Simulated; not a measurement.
# BH3 (triplet): one geometry, many settings at distance B1–H3 = 2.185 Å

What do other methods and options give for BH3 (triplet) at this geometry, and how long do they take?

Computed with an electronic-structure code, Gaussian basis. Level: the settings change from run to run.

16 further runs of the same task are left out: 15 that didn't finish, 1 set aside as unsound or not needed.

## 1. The geometry

The geometry derives from a PBE0/def2-TZVP stationary point (not a proven minimum). One bond is set to the value named and the two fragments are kept rigid.

4 atoms, charge 0, spin multiplicity 3.

Atoms are counted from 1 here; the program's logs count them from 0.

Bond lengths: B1–H2 1.281 Å, B1–H4 1.281 Å. Angles: H2–B1–H4 49.8°.

## 2. BCCD on ROHF/cc-pVDZ

Input file in.yaml:

```yaml
crystal:
  periodic: [false, false, false]
  atoms:
    - {symbol: B, position_ang: [-0.159309, 0.000012, 0.031433]}
    - {symbol: H, position_ang: [0.267001, 0.539091, -1.049506]}
    - {symbol: H, position_ang: [1.174798, -0.000092, 1.761862]}
    - {symbol: H, position_ang: [0.266918, -0.539130, -1.049507]}
basis:
  gaussian: {orbitals: cc-pVDZ}
magnetization: {spin_polarized: false, initial_magnetization: 2}
correlation: {method: bccd, electrons: valence}
accuracy: high
```

The run is started by

```bash
$ dft run in.yaml --threads 1 --pin off --events-out ev --progress --plain --max-ram 2393MiB
```

What it wrote:

```text
Functional definition: HF
  name "HF"
  cite "Fock, Z. Phys. 61, 126 (1930) doi:10.1007/BF01340294"
  parent pbe
  exchange = exact_x
  correlation = 0
586 factors; integrals over basis functions are off by at most 2.7e-9 eV
mean field evaluation 1: about -709.8218 eV, gradient 9.7e0 eV
mean field evaluation 2: about -709.8222 eV, gradient 9.7e0 eV
mean field evaluation 4: about -710.5971 eV, gradient 1.8e0 eV
mean field evaluation 8: about -710.6497 eV, gradient 2.7e0 eV
mean field evaluation 16: about -709.8218 eV, gradient 9.7e0 eV
mean field evaluation 32: about -710.2644 eV, gradient 5.1e-8 eV
mean field evaluation 64: about -705.6129 eV, gradient 5.3e0 eV
mean field evaluation 96: about -710.2645 eV, gradient 9.5e-2 eV
mean field evaluation 128: about -706.9385 eV, gradient 1.4e-2 eV
mean field -710.86881066 eV, -26.1239469476 hartree, gradient 6.9e-8 eV, S^2 2.000000; 4 other end points of the search recorded, 0 dependent functions left out
mean field evaluation 160: about -711.3620 eV, gradient 4.4e-2 eV
mean field evaluation 192: about -711.3621 eV, gradient 2.7e-4 eV
mean field evaluation 224: about -711.3288 eV, gradient 2.0e0 eV
mean field evaluation 256: about -711.3602 eV, gradient 2.7e-1 eV
determinant -710.86881066 eV, -26.1239469476 hartree, with singles and doubles -714.35903426 eV, -26.2522102993 hartree
determinant -710.26443925 eV, -26.1017367077 hartree, with singles and doubles -713.01297585 eV, -26.2027435649 hartree
determinant -707.48173449 eV, -25.9994741940 hartree, with singles and doubles -712.09168868 eV, -26.1688868859 hartree
unrestricted determinant -711.42865500 eV, -26.1445208478 hartree, S^2 2.6222
1 core orbitals not correlated: weight in the atoms' cores, before any rotation towards them, 1.000 or more for the frozen orbitals, at most 0.000 for the correlated occupied ones
reference -710.86881066 eV, -26.1239469476 hartree; 4, 2 occupied and 24, 26 virtual orbitals, 586 factors
second order -2.52237730 eV of doubles, -0.05235393 eV of singles
cycle   1  -3.49080728 eV  change   -5.8e-4 eV  update   2.3e-2
cycle   2  -3.48686711 eV  change    3.9e-3 eV  update   5.9e-3
cycle   3  -3.48674607 eV  change    1.2e-4 eV  update   2.4e-3
cycle   4  -3.48641360 eV  change    3.3e-4 eV  update   1.4e-3
cycle   5  -3.48644781 eV  change   -3.4e-5 eV  update   1.0e-3
cycle   6  -3.48680140 eV  change   -3.5e-4 eV  update   7.5e-4
cycle   7  -3.48739678 eV  change   -6.0e-4 eV  update   3.9e-4
cycle   8  -3.48755197 eV  change   -1.6e-4 eV  update   2.1e-4
cycle   9  -3.48743424 eV  change    1.2e-4 eV  update   1.2e-4
cycle  10  -3.48732048 eV  change    1.1e-4 eV  update   4.2e-5
cycle  11  -3.48729599 eV  change    2.4e-5 eV  update   1.2e-5
cycle  12  -3.48729244 eV  change    3.5e-6 eV  update   4.2e-6
cycle  13  -3.48729296 eV  change   -5.1e-7 eV  update   2.0e-6
cycle  14  -3.48729336 eV  change   -4.0e-7 eV  update   9.1e-7
cycle  15  -3.48729383 eV  change   -4.7e-7 eV  update   4.8e-7
cycle  16  -3.48729358 eV  change    2.5e-7 eV  update   2.9e-7
cycle  17  -3.48729376 eV  change   -1.8e-7 eV  update   1.8e-7
cycle  18  -3.48729366 eV  change    1.0e-7 eV  update   1.2e-7
cycle  19  -3.48729362 eV  change    4.2e-8 eV  update   9.5e-8
cycle  20  -3.48729349 eV  change    1.2e-7 eV  update   7.3e-8
cycle  21  -3.48729337 eV  change    1.2e-7 eV  update   6.6e-8
cycle  22  -3.48729246 eV  change    9.1e-7 eV  update   2.5e-7
cycle  23  -3.48729211 eV  change    3.5e-7 eV  update   1.2e-7
cycle  24  -3.48729189 eV  change    2.2e-7 eV  update   4.7e-8
cycle  25  -3.48729186 eV  change    2.9e-8 eV  update   1.8e-8
cycle  26  -3.48729188 eV  change   -1.7e-8 eV  update   9.9e-9
cycle  27  -3.48729189 eV  change   -9.2e-9 eV  update   6.1e-9
cycle  28  -3.48729189 eV  change    4.1e-9 eV  update   4.0e-9
cycle  29  -3.48729189 eV  change   -5.9e-9 eV  update   2.5e-9
cycle  30  -3.48729189 eV  change    2.1e-9 eV  update   1.6e-9
cycle  31  -3.48729189 eV  change   1.1e-10 eV  update   1.0e-9
cycle  32  -3.48729189 eV  change   5.2e-10 eV  update  5.5e-10
cycle  33  -3.48729189 eV  change   2.1e-10 eV  update  2.0e-10
Total energy: -714.35610255 eV, -26.2521025607 hartree
```

Run time: 1.2 s. Hardware: 1 thread of Arm Neoverse V2, shared host.

From the report: correlation -3.4873 eV; largest double amplitude 0.20.

## 3. MP2 on ROHF/cc-pVDZ

Edit in.yaml of step 2 so:

```diff
@@ -10,3 +10,3 @@
 magnetization: {spin_polarized: false, initial_magnetization: 2}
-correlation: {method: bccd, electrons: valence}
-accuracy: high
+correlation: {method: mp2, electrons: outside_noble_gas}
+output: {forces: true}
```

The command is unchanged.

What it wrote:

```text
Functional definition: HF
  name "HF"
  cite "Fock, Z. Phys. 61, 126 (1930) doi:10.1007/BF01340294"
  parent pbe
  exchange = exact_x
  correlation = 0
262 factors; integrals over basis functions are off by at most 1.5e-3 eV
mean field evaluation 1: about -709.8218 eV, gradient 9.7e0 eV
mean field evaluation 2: about -709.8222 eV, gradient 9.7e0 eV
mean field evaluation 4: about -710.5971 eV, gradient 1.8e0 eV
mean field evaluation 8: about -710.6499 eV, gradient 2.7e0 eV
mean field evaluation 16: about -707.5232 eV, gradient 1.4e1 eV
mean field -710.86880539 eV, -26.1239467538 hartree, gradient 1.8e-6 eV, S^2 2.000000; 3 other end points of the search recorded, 0 dependent functions left out
mean field evaluation 32: about -711.0599 eV, gradient 2.1e0 eV
mean field evaluation 64: about -710.3137 eV, gradient 1.6e0 eV
unrestricted determinant -711.42864792 eV, -26.1445205874 hartree, S^2 2.6222
1 core orbitals not correlated: weight in the atoms' cores, before any rotation towards them, 1.000 or more for the frozen orbitals, at most 0.000 for the correlated occupied ones
reference -710.86880539 eV, -26.1239467538 hartree; 4, 2 occupied and 24, 26 virtual orbitals, 262 factors
second order -2.52234595 eV of doubles, -0.05235363 eV of singles
the calculation of the forces begins
Total energy: -713.44350496 eV, -26.2185652179 hartree
Atom 0 at    -0.159309     0.000012     0.031433 Å, force     1.452994    -0.000115     3.218696 eV/Å
Atom 1 at     0.267001     0.539091    -1.049506 Å, force     0.238733     0.271856    -0.240992 eV/Å
Atom 2 at     1.174798    -0.000092     1.761862 Å, force    -1.930419     0.000151    -2.736710 eV/Å
Atom 3 at     0.266918    -0.539130    -1.049507 Å, force     0.238691    -0.271893    -0.240993 eV/Å
Dipole moment:     0.034685    -0.000002    -0.520881 e Å
```

Wall time 0.21 s (1 thread of Arm Neoverse V2, shared host).

## 4. MRCISD+Q(relaxed)(2,7)/cc-pVDZ

Edit in.yaml of step 3 so:

```diff
@@ -10,3 +10,2 @@
 magnetization: {spin_polarized: false, initial_magnetization: 2}
-correlation: {method: mp2, electrons: outside_noble_gas}
-output: {forces: true}
+correlation: {method: fic_mrcisd_q_relaxed, electrons: valence, active_space: {window: {electrons: 2, orbitals: 7}}}
```

Same command.

What it wrote:

```text
Functional definition: HF
  name "HF"
  cite "Fock, Z. Phys. 61, 126 (1930) doi:10.1007/BF01340294"
  parent pbe
  exchange = exact_x
  correlation = 0
262 factors; integrals over basis functions are off by at most 1.5e-3 eV
mean field evaluation 1: about -709.8218 eV, gradient 9.7e0 eV
mean field evaluation 2: about -709.8222 eV, gradient 9.7e0 eV
mean field evaluation 4: about -710.5971 eV, gradient 1.8e0 eV
mean field evaluation 8: about -710.6499 eV, gradient 2.7e0 eV
mean field evaluation 16: about -707.5232 eV, gradient 1.4e1 eV
mean field -710.86880539 eV, -26.1239467538 hartree, gradient 1.8e-6 eV, S^2 2.000000; 3 other end points of the search recorded, 0 dependent functions left out
reference -710.86880539 eV, -26.1239467538 hartree; 5, 3 occupied and 24, 26 virtual orbitals, 262 factors
state -711.00742158 eV, -26.1290408051 hartree
contracted CI cycle   1: correlation 0.00000000 eV, 0.0000000000 hartree, residual 1.23e1 eV
contracted CI cycle   2: correlation -2.83985926 eV, -0.1043629029 hartree, residual 2.99e0 eV
contracted CI cycle   3: correlation -3.13524002 eV, -0.1152179456 hartree, residual 1.49e0 eV
contracted CI cycle   4: correlation -3.19517499 eV, -0.1174205153 hartree, residual 5.94e-1 eV
contracted CI cycle   5: correlation -3.20338028 eV, -0.1177220541 hartree, residual 2.13e-1 eV
contracted CI cycle   6: correlation -3.20445322 eV, -0.1177614836 hartree, residual 7.70e-2 eV
contracted CI cycle   7: correlation -3.20462701 eV, -0.1177678703 hartree, residual 3.44e-2 eV
contracted CI cycle   8: correlation -3.20467120 eV, -0.1177694943 hartree, residual 2.00e-2 eV
contracted CI cycle   9: correlation -3.20468334 eV, -0.1177699405 hartree, residual 8.47e-3 eV
contracted CI cycle  10: correlation -3.20468547 eV, -0.1177700189 hartree, residual 3.72e-3 eV
contracted CI cycle  11: correlation -3.20468601 eV, -0.1177700387 hartree, residual 2.13e-3 eV
contracted CI cycle  12: correlation -3.20468617 eV, -0.1177700446 hartree, residual 1.10e-3 eV
contracted CI cycle  13: correlation -3.20468620 eV, -0.1177700458 hartree, residual 4.38e-4 eV
contracted CI cycle  14: correlation -3.20468621 eV, -0.1177700460 hartree, residual 1.62e-4 eV
state -711.00742158 eV, -26.1290408051 hartree; corrected -714.61162609 eV, -26.2614928775 hartree
state -710.57834717 eV, -26.1132726112 hartree
contracted CI cycle   1: correlation 0.00000000 eV, 0.0000000000 hartree, residual 1.24e1 eV
contracted CI cycle   2: correlation -2.85601277 eV, -0.1049565335 hartree, residual 3.08e0 eV
contracted CI cycle   3: correlation -3.16076762 eV, -0.1161560677 hartree, residual 1.72e0 eV
contracted CI cycle   4: correlation -3.27947712 eV, -0.1205185611 hartree, residual 1.12e0 eV
contracted CI cycle   5: correlation -3.32503357 eV, -0.1221927299 hartree, residual 7.54e-1 eV
contracted CI cycle   6: correlation -3.34447100 eV, -0.1229070421 hartree, residual 4.64e-1 eV
contracted CI cycle   7: correlation -3.35136361 eV, -0.1231603410 hartree, residual 2.61e-1 eV
contracted CI cycle   8: correlation -3.35331068 eV, -0.1232318945 hartree, residual 1.39e-1 eV
contracted CI cycle   9: correlation -3.35383233 eV, -0.1232510649 hartree, residual 7.36e-2 eV
contracted CI cycle  10: correlation -3.35398884 eV, -0.1232568165 hartree, residual 3.93e-2 eV
contracted CI cycle  11: correlation -3.35402692 eV, -0.1232582159 hartree, residual 1.61e-2 eV
contracted CI cycle  12: correlation -3.35403283 eV, -0.1232584329 hartree, residual 6.15e-3 eV
contracted CI cycle  13: correlation -3.35403370 eV, -0.1232584649 hartree, residual 2.42e-3 eV
contracted CI cycle  14: correlation -3.35403384 eV, -0.1232584702 hartree, residual 9.65e-4 eV
contracted CI cycle  15: correlation -3.35403386 eV, -0.1232584711 hartree, residual 3.80e-4 eV
state -710.57834717 eV, -26.1132726112 hartree; corrected -714.64503795 eV, -26.2627207410 hartree
state -710.57834717 eV, -26.1132726112 hartree; corrected -714.64503795 eV, -26.2627207410 hartree
the orbitals are reached from a further start. From the first start the search ends at -711.00742158 eV, -26.1290408051 hartree
WARN: 1 active orbitals are nearly empty or full. The corrections depend on them more than the energy does, and are more stable in an active space without them
WARN: the results are in doubt because another end's mean lies 0.429 eV lower, and its corrected mean 0.033 eV higher
Total energy: -714.64503795 eV, -26.2627207410 hartree
In doubt: another end's mean lies 0.429 eV lower, and its corrected mean 0.033 eV higher
```

Run time: 2.3 s. Hardware: 1 thread of Arm Neoverse V2, shared host.

From the report: 24 determinants; active occupations 1.00, 1.00, 0.00, 0.00, 0.00, 0.00, 0.00. The program marks this result as in doubt; its last lines say why.

## 5. CCSD/cc-pVDZ

Input file in.yaml:

```yaml
crystal:
  periodic: [false, false, false]
  atoms:
    - {symbol: B, position_ang: [-0.159309, 0.000012, 0.031433]}
    - {symbol: H, position_ang: [0.267001, 0.539091, -1.049506]}
    - {symbol: H, position_ang: [1.174798, -0.000092, 1.761862]}
    - {symbol: H, position_ang: [0.266918, -0.539130, -1.049507]}
basis:
  gaussian: {orbitals: cc-pVDZ, point_charges: [{charge: 1.00, position_ang: [5.229, 0.969, -0.855]}]}
magnetization: {spin_polarized: true, initial_magnetization: 2}
hamiltonian: {xc: {name: PBE0}}
correlation: {method: ccsd, electrons: outside_noble_gas}
```

Launched as before.

What it wrote:

```text
Functional definition: PBE0
  name "PBE0"
  cite "Adamo & Barone, J. Chem. Phys. 110, 6158 (1999) doi:10.1063/1.478522"
  cite "Perdew, Burke & Ernzerhof, Phys. Rev. Lett. 77, 3865 (1996) doi:10.1103/PhysRevLett.77.3865"
  parent pbe
  parameter a = 0.25
  parameter kappa = 0.804
  parameter beta = 0.06672455060314922
  exchange = (1 - a)*pbe_x(kappa = kappa, mu = beta*pi^2/3) + a*exact_x
  correlation = pbe_c(beta = beta)
262 factors; integrals over basis functions are off by at most 1.5e-3 eV
mean field evaluation 1: about -715.4563 eV, gradient 4.8e0 eV
mean field evaluation 2: about -715.4549 eV, gradient 4.8e0 eV
mean field evaluation 4: about -715.7862 eV, gradient 1.2e0 eV
mean field evaluation 8: about -715.8129 eV, gradient 4.9e-2 eV
mean field evaluation 16: about -715.8133 eV, gradient 1.5e-4 eV
mean field evaluation 32: about -714.7650 eV, gradient 5.6e0 eV
mean field -715.81329220 eV, -26.3056532927 hartree, gradient 3.8e-6 eV, S^2 2.043320; 4 other end points of the search recorded, 0 dependent functions left out
1 core orbitals not correlated: weight in the atoms' cores, before any rotation towards them, 1.000 or more for the frozen orbitals, at most 0.000 for the correlated occupied ones
reference -710.91125616 eV, -26.1255067909 hartree; 4, 2 occupied and 24, 26 virtual orbitals, 262 factors
second order -2.50220359 eV of doubles, -0.12048927 eV of singles
cycle   1  -3.05854991 eV  change   -4.4e-1 eV  update   7.0e-2
cycle   2  -3.31286369 eV  change   -2.5e-1 eV  update   3.9e-2
cycle   3  -3.36321307 eV  change   -5.0e-2 eV  update   2.3e-2
cycle   4  -3.38220402 eV  change   -1.9e-2 eV  update   1.6e-2
cycle   5  -3.40533267 eV  change   -2.3e-2 eV  update   9.7e-3
cycle   6  -3.40600811 eV  change   -6.8e-4 eV  update   3.7e-3
cycle   7  -3.41098891 eV  change   -5.0e-3 eV  update   1.8e-3
cycle   8  -3.40969315 eV  change    1.3e-3 eV  update   1.1e-3
cycle   9  -3.40956218 eV  change    1.3e-4 eV  update   6.4e-4
cycle  10  -3.40999053 eV  change   -4.3e-4 eV  update   2.7e-4
cycle  11  -3.40992957 eV  change    6.1e-5 eV  update   1.6e-4
cycle  12  -3.40991517 eV  change    1.4e-5 eV  update   1.1e-4
cycle  13  -3.40992368 eV  change   -8.5e-6 eV  update   5.4e-5
cycle  14  -3.40995748 eV  change   -3.4e-5 eV  update   1.7e-5
cycle  15  -3.40994941 eV  change    8.1e-6 eV  update   7.0e-6
cycle  16  -3.40994567 eV  change    3.7e-6 eV  update   3.8e-6
Total energy: -714.32120183 eV, -26.2508199830 hartree
```

Wall time 0.75 s (1 thread of Arm Neoverse V2, shared host).

From the report: ⟨S²⟩ of the determinant 2.043 (pure triplet: 2.00); correlation -3.4099 eV; T1 0.036; largest double amplitude 0.17. The orbitals are Kohn-Sham ones, so correlation energy and T1 don't compare with those on Hartree-Fock orbitals.

## 6. NEVPT2(6,6)/cc-pVDZ

Input file in.yaml:

```yaml
crystal:
  periodic: [false, false, false]
  atoms:
    - {symbol: B, position_ang: [-0.159309, 0.000012, 0.031433]}
    - {symbol: H, position_ang: [0.267001, 0.539091, -1.049506]}
    - {symbol: H, position_ang: [1.174798, -0.000092, 1.761862]}
    - {symbol: H, position_ang: [0.266918, -0.539130, -1.049507]}
basis:
  gaussian: {orbitals: cc-pVDZ}
magnetization: {spin_polarized: false, initial_magnetization: 2}
correlation: {method: sc_nevpt2, electrons: valence, active_space: {window: {electrons: 6, orbitals: 6}}}
accuracy: high
scf: {lower_state_search: full}
output: {forces: true}
```

The command is unchanged.

What it wrote:

```text
Functional definition: HF
  name "HF"
  cite "Fock, Z. Phys. 61, 126 (1930) doi:10.1007/BF01340294"
  parent pbe
  exchange = exact_x
  correlation = 0
586 factors; integrals over basis functions are off by at most 2.7e-9 eV
mean field evaluation 1: about -709.8218 eV, gradient 9.7e0 eV
mean field evaluation 2: about -709.8222 eV, gradient 9.7e0 eV
mean field evaluation 4: about -710.5971 eV, gradient 1.8e0 eV
mean field evaluation 8: about -710.6497 eV, gradient 2.7e0 eV
mean field evaluation 16: about -707.5232 eV, gradient 1.4e1 eV
mean field evaluation 32: about -692.9875 eV, gradient 3.3e1 eV
mean field evaluation 64: about -686.6993 eV, gradient 3.6e1 eV
mean field -710.86881066 eV, -26.1239469476 hartree, gradient 6.9e-8 eV, S^2 2.000000; 7 other end points of the search recorded, 0 dependent functions left out
reference -710.86881066 eV, -26.1239469476 hartree; 5, 3 occupied and 24, 26 virtual orbitals, 586 factors
state -712.53892871 eV, -26.1853226539 hartree
state -712.53892871 eV, -26.1853226539 hartree; corrected -713.96119045 eV, -26.2375898087 hartree
the calculation of the forces begins
WARN: the results are in doubt because the forces break the atoms' symmetry
WARN: the results are in doubt because close orbitals or states may skew the forces
Total energy: -713.96119045 eV, -26.2375898087 hartree
Atom 0 at    -0.159309     0.000012     0.031433 Å, force     0.971543    -0.007901     2.590895 eV/Å
Atom 1 at     0.267001     0.539091    -1.049506 Å, force     0.230139     0.308134    -0.282593 eV/Å
Atom 2 at     1.174798    -0.000092     1.761862 Å, force    -1.424329     0.000859    -2.037496 eV/Å
Atom 3 at     0.266918    -0.539130    -1.049507 Å, force     0.222647    -0.301092    -0.270806 eV/Å
Dipole moment:     0.061462    -0.002534    -0.483411 e Å
In doubt: the forces break the atoms' symmetry
In doubt: close orbitals or states may skew the forces
```

It took 1.4 s on 1 thread of Arm Neoverse V2, shared host.

From the report: 400 determinants; active occupations 1.98, 1.81, 1.00, 1.00, 0.18, 0.02. The program marks this result as in doubt; its last lines say why.

## 7. CCSD(T)/STO-3G

Input file in.yaml:

```yaml
crystal:
  periodic: [false, false, false]
  atoms:
    - {symbol: B, position_ang: [-0.159309, 0.000012, 0.031433]}
    - {symbol: H, position_ang: [0.267001, 0.539091, -1.049506]}
    - {symbol: H, position_ang: [1.174798, -0.000092, 1.761862]}
    - {symbol: H, position_ang: [0.266918, -0.539130, -1.049507]}
basis:
  gaussian: {orbitals: STO-3G, point_charges: [{charge: -0.50, position_ang: [5.700, 0.242, -0.836]}]}
magnetization: {spin_polarized: true, initial_magnetization: 2}
hamiltonian: {xc: {name: PBE0}}
correlation: {method: ccsd_t, electrons: outside_noble_gas}
```

Launched as before.

What it wrote:

```text
Functional definition: PBE0
  name "PBE0"
  cite "Adamo & Barone, J. Chem. Phys. 110, 6158 (1999) doi:10.1063/1.478522"
  cite "Perdew, Burke & Ernzerhof, Phys. Rev. Lett. 77, 3865 (1996) doi:10.1103/PhysRevLett.77.3865"
  parent pbe
  parameter a = 0.25
  parameter kappa = 0.804
  parameter beta = 0.06672455060314922
  exchange = (1 - a)*pbe_x(kappa = kappa, mu = beta*pi^2/3) + a*exact_x
  correlation = pbe_c(beta = beta)
98 factors; integrals over basis functions are off by at most 1.4e-5 eV
mean field evaluation 1: about -702.3867 eV, gradient 7.7e0 eV
mean field evaluation 2: about -702.3636 eV, gradient 7.7e0 eV
mean field evaluation 4: about -703.5312 eV, gradient 1.6e0 eV
mean field evaluation 8: about -703.6467 eV, gradient 1.9e-1 eV
mean field evaluation 16: about -703.6514 eV, gradient 2.8e-4 eV
mean field evaluation 32: about -703.3971 eV, gradient 1.2e0 eV
mean field -703.65138125 eV, -25.8587113089 hartree, gradient 1.9e-6 eV, S^2 2.177020; 3 other end points of the search recorded, 0 dependent functions left out
1 core orbitals not correlated: weight in the atoms' cores, before any rotation towards them, 1.000 or more for the frozen orbitals, at most 0.000 for the correlated occupied ones
reference -698.37974911 eV, -25.6649824011 hartree; 4, 2 occupied and 3, 5 virtual orbitals, 98 factors
second order -1.09969639 eV of doubles, -0.14625794 eV of singles
cycle   1  -1.70338970 eV  change   -4.5e-1 eV  update   7.6e-2
cycle   2  -1.99777717 eV  change   -2.9e-1 eV  update   4.9e-2
cycle   3  -2.15150836 eV  change   -1.5e-1 eV  update   3.9e-2
cycle   4  -2.41044010 eV  change   -2.6e-1 eV  update   3.0e-2
cycle   5  -2.37788390 eV  change    3.3e-2 eV  update   1.8e-2
cycle   6  -2.55913875 eV  change   -1.8e-1 eV  update   1.1e-2
cycle   7  -2.46829651 eV  change    9.1e-2 eV  update   8.7e-3
cycle   8  -2.46637039 eV  change    1.9e-3 eV  update   5.7e-3
cycle   9  -2.52991753 eV  change   -6.4e-2 eV  update   5.1e-3
cycle  10  -2.52487506 eV  change    5.0e-3 eV  update   8.8e-4
cycle  11  -2.52492093 eV  change   -4.6e-5 eV  update   6.4e-4
cycle  12  -2.52566557 eV  change   -7.4e-4 eV  update   5.3e-4
cycle  13  -2.52545867 eV  change    2.1e-4 eV  update   2.7e-4
cycle  14  -2.52557731 eV  change   -1.2e-4 eV  update   7.8e-5
cycle  15  -2.52558798 eV  change   -1.1e-5 eV  update   2.1e-5
cycle  16  -2.52560342 eV  change   -1.5e-5 eV  update   5.7e-6
cycle  17  -2.52560440 eV  change   -9.7e-7 eV  update   1.8e-6
perturbative correction -0.04823041 eV, -0.0017724349 hartree
Total energy: -700.95358392 eV, -25.7595690856 hartree
```

Wall time 0.45 s (1 thread of Arm Neoverse V2, shared host).

From the report: ⟨S²⟩ of the determinant 2.177 (pure triplet: 2.00); correlation -2.5738 eV; T1 0.093; largest double amplitude 0.29. The orbitals are Kohn-Sham ones, so correlation energy and T1 don't compare with those on Hartree-Fock orbitals.

[end of part 1 of 2]
